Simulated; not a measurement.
# HCl₂ (doublet): one geometry, many settings at distance Cl1–H2 along a hydrogen transfer = 1.506 Å

Aim: run HCl₂ (doublet) at one geometry under a spread of methods and options, and see what each costs and gives.

Method: the settings change from run to run; program: unnamed code, Gaussian basis.

9 further runs of the same task are left out: 8 that didn't finish, 1 set aside as unsound or not needed.

### 1 The geometry

The geometry derives from fragments relaxed apart (PBE0/def2-TZVP) and kept rigid, so it is no stationary point. A hydrogen atom is moved between rigid fragments.

3 atoms, charge 0, spin multiplicity 2.

Atoms are counted from 1 here; the program's logs count them from 0.

Bond lengths: Cl1–H2 1.506 Å, H2–Cl3 1.521 Å. Angles: Cl1–H2–Cl3 180.0°.

Geometry (Å):

```xyz
3
charge 0, multiplicity 2
Cl    0.0000    0.0000   -1.5110
H     0.0000    0.0000   -0.0050
Cl    0.0000    0.0000    1.5160
```

### 2 MP2 on ROHF/cc-pVDZ

Contents of in.yaml:

```yaml
crystal:
  periodic: [false, false, false]
  atoms:
    - {symbol: Cl, position_ang: [0.000000, 0.000000, -1.511000]}
    - {symbol: H, position_ang: [0.000000, 0.000000, -0.005000]}
    - {symbol: Cl, position_ang: [0.000000, 0.000000, 1.516000]}
basis:
  gaussian: {orbitals: cc-pVDZ, point_charges: [{charge: -0.50, position_ang: [4.012, 0.910, 0.435]}]}
magnetization: {spin_polarized: false, initial_magnetization: 1}
correlation: {method: mp2, electrons: all}
accuracy: high
scf: {lower_state_search: full}
```

On the command line:

```bash
> dft run in.yaml --threads 1 --pin off --events-out ev --progress --plain --max-ram 2393MiB
```

The log of the run:

```text
Functional definition: HF
  name "HF"
  cite "Fock, Z. Phys. 61, 126 (1930) doi:10.1007/BF01340294"
  parent pbe
  exchange = exact_x
  correlation = 0
804 factors; integrals over basis functions are off by at most 3.4e-9 eV
mean field evaluation 1: about -25020.5782 eV, gradient 1.1e1 eV
mean field evaluation 2: about -25020.5797 eV, gradient 1.1e1 eV
mean field evaluation 4: about -25021.0643 eV, gradient 1.0e0 eV
mean field evaluation 8: about -25021.0717 eV, gradient 8.0e-3 eV
mean field evaluation 16: about -25020.9117 eV, gradient 1.5e0 eV
mean field evaluation 32: about -25020.7881 eV, gradient 5.8e-2 eV
mean field evaluation 64: about -25020.7881 eV, gradient 3.2e-2 eV
mean field evaluation 96: about -25020.5869 eV, gradient 8.8e0 eV
mean field evaluation 128: about -25020.7882 eV, gradient 4.3e-3 eV
mean field evaluation 160: about -25008.5212 eV, gradient 5.9e1 eV
mean field evaluation 192: about -25020.7882 eV, gradient 4.0e-3 eV
mean field -25021.07169329 eV, -919.5074248369 hartree, gradient 1.2e-8 eV, S^2 0.750000; 16 other end points of the search recorded, 0 dependent functions left out
mean field evaluation 224: about -25021.4395 eV, gradient 3.2e-2 eV
mean field evaluation 256: about -25021.0722 eV, gradient 5.3e-3 eV
reference -25021.07169329 eV, -919.5074248369 hartree; 18, 17 occupied and 23, 24 virtual orbitals, 804 factors
second order -8.04934191 eV of doubles, -0.16670071 eV of singles
Total energy: -25029.28773591 eV, -919.8093588342 hartree
```

Wall time 3.1 s (1 thread of Arm Neoverse V2, shared host).

### 3 BCCD on UHF/6-31G

Contents of in.yaml:

```yaml
crystal:
  periodic: [false, false, false]
  atoms:
    - {symbol: Cl, position_ang: [0.000000, 0.000000, -1.511000]}
    - {symbol: H, position_ang: [0.000000, 0.000000, -0.005000]}
    - {symbol: Cl, position_ang: [0.000000, 0.000000, 1.516000]}
basis:
  gaussian: {orbitals: 6-31G}
magnetization: {spin_polarized: true, initial_magnetization: 1}
correlation: {method: bccd, electrons: valence}
output: {forces: true}
```

Same command.

The log of the run, cut to the lines that bear on the results:

```text
Functional definition: HF
  name "HF"
  cite "Fock, Z. Phys. 61, 126 (1930) doi:10.1007/BF01340294"
  parent pbe
[...]
312 factors; integrals over basis functions are off by at most 2.9e-4 eV
[...]
mean field -25019.39380111 eV, -919.4457634367 hartree, gradient 9.0e-7 eV, S^2 0.807158; 8 other end points of the search recorded, 0 dependent functions left out
determinant -25019.39380111 eV, -919.4457634367 hartree, with singles and doubles -25022.09363693 eV, -919.5449805729 hartree
determinant -25018.79408983 eV, -919.4237244535 hartree, with singles and doubles -25021.36765899 eV, -919.5183013756 hartree
determinant -25018.72086229 eV, -919.4210333911 hartree, with singles and doubles -25021.30235067 eV, -919.5159013391 hartree
determinant -25018.12578969 eV, -919.3991648764 hartree, with singles and doubles -25021.39324761 eV, -919.5192417400 hartree
determinant -25017.47487354 eV, -919.3752441490 hartree, with singles and doubles -25020.84062984 eV, -919.4989334115 hartree
10 core orbitals not correlated: weight in the atoms' cores, before any rotation towards them, 1.000 or more for the frozen orbitals, at most 0.000 for the correlated occupied ones
reference -25019.39380111 eV, -919.4457634367 hartree; 8, 7 occupied and 10, 11 virtual orbitals, 312 factors
second order -2.19020852 eV of doubles, -0.00000000 eV of singles
cycle   1  -2.69467778 eV  change    5.2e-3 eV  update   5.1e-3
[...]
cycle  10  -2.69266294 eV  change    3.0e-7 eV  update   3.2e-7
[...]
Total energy: -25022.08646405 eV, -919.5447169746 hartree
Atom 0 at     0.000000     0.000000    -1.511000 Å, force     0.000000     0.000000    -0.568919 eV/Å
Atom 1 at     0.000000     0.000000    -0.005000 Å, force     0.000000    -0.000000    -0.065754 eV/Å
Atom 2 at     0.000000     0.000000     1.516000 Å, force     0.000000    -0.000000     0.634672 eV/Å
Dipole moment:    -0.000000     0.000000     0.010352 e Å
```

Wall time 1.2 s (1 thread of Arm Neoverse V2, shared host).

From the report: ⟨S²⟩ of the determinant 0.807 (pure doublet: 0.75); correlation -2.6927 eV; largest double amplitude 0.10.

### 4 CCSD on UHF/6-31++G**

Changes to in.yaml since step 3:

```diff
@@ -7,5 +7,5 @@
 basis:
-  gaussian: {orbitals: 6-31G}
+  gaussian: {orbitals: "6-31++G**", point_charges: [{charge: -1.00, position_ang: [3.224, 0.791, 0.924]}]}
 magnetization: {spin_polarized: true, initial_magnetization: 1}
-correlation: {method: bccd, electrons: valence}
-output: {forces: true}
+hamiltonian: {pseudopotentials: {relativity: scalar}}
+correlation: {method: ccsd, electrons: valence, diis_vectors: 4}
```

The command is unchanged.

The log of the run, cut to the lines that bear on the results:

```text
Functional definition: HF
  name "HF"
  cite "Fock, Z. Phys. 61, 126 (1930) doi:10.1007/BF01340294"
  parent pbe
[...]
450 factors; integrals over basis functions are off by at most 1.6e-3 eV
[...]
mean field -25088.26876978 eV, -921.9768718501 hartree, gradient 2.8e-6 eV, S^2 0.756803; 22 other end points of the search recorded, 0 dependent functions left out
determinant -25088.26876978 eV, -921.9768718501 hartree, with singles and doubles -25096.11021629 eV, -922.2650396941 hartree
determinant -25088.19077361 eV, -921.9740055439 hartree, with singles and doubles -25096.19526929 eV, -922.2681653343 hartree
determinant -25088.09063783 eV, -921.9703256216 hartree, with singles and doubles -25096.14173999 eV, -922.2661981686 hartree
determinant -25088.02798330 eV, -921.9680231102 hartree, with singles and doubles -25095.88373044 eV, -922.2567164926 hartree
determinant -25087.44330200 eV, -921.9465364687 hartree, with singles and doubles -25095.34900023 eV, -922.2370655199 hartree
determinant -25088.26876978 eV, -921.9768718501 hartree, with singles and doubles -25096.11980815 eV, -922.2653921884 hartree
determinant -25088.19077361 eV, -921.9740055439 hartree, with singles and doubles -25096.19568797 eV, -922.2681807205 hartree
determinant -25088.09063783 eV, -921.9703256216 hartree, with singles and doubles -25096.18123531 eV, -922.2676495952 hartree
determinant -25088.02798330 eV, -921.9680231102 hartree, with singles and doubles -25095.89570940 eV, -922.2571567114 hartree
10 core orbitals not correlated: weight in the atoms' cores, before any rotation towards them, 1.000 or more for the frozen orbitals, at most 0.000 for the correlated occupied ones
reference -25088.19077361 eV, -921.9740055439 hartree; 8, 7 occupied and 34, 35 virtual orbitals, 450 factors
second order -7.06090464 eV of doubles, -0.00000000 eV of singles
cycle   1  -8.00491680 eV  change   -2.4e-6 eV  update   2.6e-6
Total energy: -25096.19569041 eV, -922.2681808103 hartree
Relativity: scalar
```

Wall time 15 s (1 thread of Arm Neoverse V2, shared host).

From the report: ⟨S²⟩ of the determinant 0.810 (pure doublet: 0.75); correlation -8.0049 eV; T1 0.015; largest double amplitude 0.06.

### 5 CCSDT(Q) on UHF/6-31G

Contents of in.yaml:

```yaml
crystal:
  periodic: [false, false, false]
  atoms:
    - {symbol: Cl, position_ang: [0.000000, 0.000000, -1.511000]}
    - {symbol: H, position_ang: [0.000000, 0.000000, -0.005000]}
    - {symbol: Cl, position_ang: [0.000000, 0.000000, 1.516000]}
basis:
  gaussian: {orbitals: 6-31G}
magnetization: {spin_polarized: true, initial_magnetization: 1}
correlation: {method: ccsdt_q, electrons: all, diis_vectors: 12}
```

Same command.

The log of the run, cut to the lines that bear on the results:

```text
Functional definition: HF
  name "HF"
  cite "Fock, Z. Phys. 61, 126 (1930) doi:10.1007/BF01340294"
  parent pbe
[...]
517 factors; integrals over basis functions are off by at most 8.1e-8 eV
[...]
mean field -25019.39398552 eV, -919.4457702133 hartree, gradient 9.1e-7 eV, S^2 0.807160; 8 other end points of the search recorded, 0 dependent functions left out
determinant -25019.39398552 eV, -919.4457702133 hartree, with singles and doubles -25022.21958056 eV, -919.5496089161 hartree
determinant -25018.79425753 eV, -919.4237306165 hartree, with singles and doubles -25021.49057114 eV, -919.5228183138 hartree
determinant -25018.72102912 eV, -919.4210395219 hartree, with singles and doubles -25021.42421598 eV, -919.5203798066 hartree
determinant -25018.12595807 eV, -919.3991710641 hartree, with singles and doubles -25021.51904064 eV, -919.5238645486 hartree
determinant -25017.47501864 eV, -919.3752494816 hartree, with singles and doubles -25020.96571121 eV, -919.5035300674 hartree
reference -25019.39398552 eV, -919.4457702133 hartree; 18, 17 occupied and 10, 11 virtual orbitals, 517 factors
second order -2.33346871 eV of doubles, -0.00000000 eV of singles
cycle   1  -2.62191889 eV  change   -2.9e-1 eV  update   5.4e-2
[...]
cycle  11  -2.86990067 eV  change   -1.8e-6 eV  update   3.0e-6
perturbative correction -0.00225007 eV, -0.0000826887 hartree
Total energy: -25022.26613626 eV, -919.5513198062 hartree
```

It took 34 s on 1 thread of Arm Neoverse V2, shared host; peak memory 1.4 GiB.

From the report: ⟨S²⟩ of the determinant 0.807 (pure doublet: 0.75); correlation -2.8722 eV; T1 0.009; largest double amplitude 0.11.

### 6 The runs in one table

```tsv
level	correlated	functions	energy (eV)	time
MP2 on ROHF/cc-pVDZ (beside a point charge)	all	41	-25029.2877	3.1 s
BCCD on UHF/6-31G	valence	28	-25022.0865	1.2 s
CCSD on UHF/6-31++G** (beside a point charge, relativity set)	valence	52	-25096.1957	15 s
CCSDT(Q) on UHF/6-31G	all	28	-25022.2661	34 s
```

### 7 Summary of results

| quantity | value |
| --- | --- |
| runs | 4 |
| quickest | BCCD on UHF/6-31G, 1.2 s |
| slowest | CCSDT(Q) on UHF/6-31G, 34 s |

**Reading.** Total energies in different bases, with other cores or another treatment of relativity can't be set against each other. CCSDT(Q) on UHF/6-31G took 27 times as long as BCCD on UHF/6-31G; the jobs differ in more than the method.
